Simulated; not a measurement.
# SiF+ (triplet): inputs that go wrong

2 inputs are run for SiF+ (triplet) as typed; the log has to tell whether the result can be used and what must change.

Method: the settings change from run to run; program: unnamed code, Gaussian basis.

19 further runs of the same task are left out: 6 for a known fault of the program, 7 that didn't finish, 6 set aside as unsound or not needed.

## Step 1: The geometry

The geometry is a PBE0/def2-TZVP stationary point (not a proven minimum).

2 atoms, charge 1, spin multiplicity 3.

Atoms are counted from 1 here; the program's logs count them from 0.

Bond lengths: Si1–F2 1.555 Å.

## Step 2: Input 1

The input, in.yaml:

```yaml
crystal:
  periodic: [false, false, false]
  atoms:
    - {symbol: Si, position_ang: [0.000000, 0.000000, 0.000000]}
    - {symbol: F, position_ang: [0.000000, 0.000000, 1.554800]}
basis:
  gaussian: {orbitals: cc-pVTZ}
total_charge: 1
magnetization: {spin_polarized: false, initial_magnetization: 2}
hamiltonian: {pseudopotentials: {relativity: scalar}}
correlation: {method: ccsd_t, frozen_orbitals: {Si: 20}}
accuracy: high
scf: {lower_state_search: off}
```

The run is started by

```bash
$ dft run in.yaml --threads 1 --pin off --events-out ev --progress --plain --max-ram 2393MiB
```

What it wrote:

```text
Functional definition: HF
  name "HF"
  cite "Fock, Z. Phys. 61, 126 (1930) doi:10.1007/BF01340294"
  parent pbe
  exchange = exact_x
  correlation = 0
these checks for a lower state are left out or cut short: stability, starts, cluster_reference, orbital_swaps, neighbouring_geometries, increment
Error: "frozen_orbitals" has no count for F
```

Run time: 0.13 s. Hardware: 1 thread of Intel Xeon at 2.50GHz, shared host.

Diagnosis: The run was refused. The frozen-orbital counts are incomplete or too large. Cure: leave frozen_orbitals out, or give each element a count that its core has.

## Step 3: Input 2

The input, in.yaml:

```yaml
crystal:
  periodic: [false, false, false]
  atoms:
    - {symbol: Si, position_ang: [0.000000, 0.000000, 0.000000]}
    - {symbol: F, position_ang: [0.000000, 0.000000, 1.554800]}
basis:
  gaussian: {orbitals: cc-pVDZ}
total_charge: 1
magnetization: {spin_polarized: false, initial_magnetization: 2}
correlation: {method: fic_mrcisd_q, electrons: valence}
```

Same command.

What it wrote:

```text
Error: this correlation method needs an active space: name one as the reference
```

Wall time 0.04 s (1 thread of Intel Xeon at 2.50GHz, shared host).

**Diagnosis.** The run was refused. This method needs an active space and has none. Fix: add an active_space block.

## Step 4: How the runs ended

```tsv
input	level	ended	cause	time
1	CCSD(T) on ROHF/cc-pVTZ	refused	the frozen-orbital counts are incomplete or too large	0.13 s
2	'fic_mrcisd_q'/cc-pVDZ	refused	this method needs an active space and has none	0.04 s
```

2 refused.
